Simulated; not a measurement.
**Loss of C2H6: C5H10 → C3H4 + C2H6**

Species: C5H10 (2-methyl-2-butene) `CC=C(C)C`, singlet; C3H4 (propyne) `C#CC`, singlet; C2H6 (ethane) `CC`, singlet. 

Shapes, held fixed at every level: PBE0-D4/def2-TZVP. Programs: an electronic-structure code. The zero-point and thermal change to 298 K, harmonic and unscaled (PBE0-D4/def2-TZVP), is -10.7 kJ/mol.

**What was measured.** Tabulated heats of formation (Active Thermochemical Tables, CRC Handbook of Chemistry and Physics): C5H10 -41.7 (CRC); C3H4 +185.8 (ATcT); C2H6 -83.8 (ATcT) kJ/mol, which give ΔH(298 K) = +143.8 kJ/mol.

```json
{"level": "HF/def2-TZVPP", "kind": "Hartree–Fock", "ΔH (kJ/mol)": "+113.1", "computed − measured": "-30.6", "core time (all species)": "–"}
{"level": "B3LYP-D4/def2-TZVPP", "kind": "global hybrid", "ΔH (kJ/mol)": "+143.0", "computed − measured": "-0.7", "core time (all species)": "27 s"}
{"level": "BHLYP-D4/def2-TZVPP", "kind": "global hybrid", "ΔH (kJ/mol)": "+150.5", "computed − measured": "+6.8", "core time (all species)": "17 s"}
{"level": "PBE0-D4/def2-TZVPP", "kind": "global hybrid", "ΔH (kJ/mol)": "+166.3", "computed − measured": "+22.5", "core time (all species)": "17 s"}
{"level": "wB97X-V/def2-TZVPP", "kind": "range-separated hybrid", "ΔH (kJ/mol)": "+155.0", "computed − measured": "+11.2", "core time (all species)": "47 s"}
{"level": "CCSD/def2-SVP", "kind": "coupled cluster or CI", "ΔH (kJ/mol)": "+147.7", "computed − measured": "+3.9", "core time (all species)": "–"}
{"level": "CCSD(T)/def2-TZVPP", "kind": "coupled cluster or CI", "ΔH (kJ/mol)": "+142.5", "computed − measured": "-1.3", "core time (all species)": "51 min"}
{"level": "CCSD(T)/CBS estimate", "kind": "coupled cluster or CI", "ΔH (kJ/mol)": "+142.9", "computed − measured": "-0.9", "core time (all species)": "64 min"}
```

Nearest: B3LYP-D4/def2-TZVPP (-0.7); farthest: HF/def2-TZVPP (-30.6). 5 of 8 levels lie within 10 kJ/mol. The CBS estimate extrapolates MP2 from def2-TZVPP and def2-QZVPP and adds CCSD(T) − MP2 in the triple-zeta set, cores frozen. Core time is wall time times threads, on shared x86 and Arm servers, and rough.

Wall time of the runs with 7 to 15 atoms in the input, where recorded: CCSD(T)/def2-SVP single point (3 runs), 0.45 to 8.5 s each; PBE0-D4/def2-TZVPP single point (3 runs), 0.65 to 3.2 s each; BHLYP-D4/def2-TZVPP single point (3 runs), 0.65 to 3.2 s each; B3LYP-D4/def2-TZVPP single point (3 runs), 0.9 to 5.5 s each; wB97X-V/def2-TZVPP single point (3 runs), 2.1 to 8.5 s each; CCSD(T)/def2-TZVPP single point (3 runs), 6 s to 13 min each; PBE0-D4/def2-TZVP vibrational analysis (3 runs), 20 s to 3.7 min each. They ran on 2 to 4 threads of Arm Neoverse V1 (where recorded). Each time covers all that its run computed. Some hosts were shared, so the times are rough. The program was a development build.
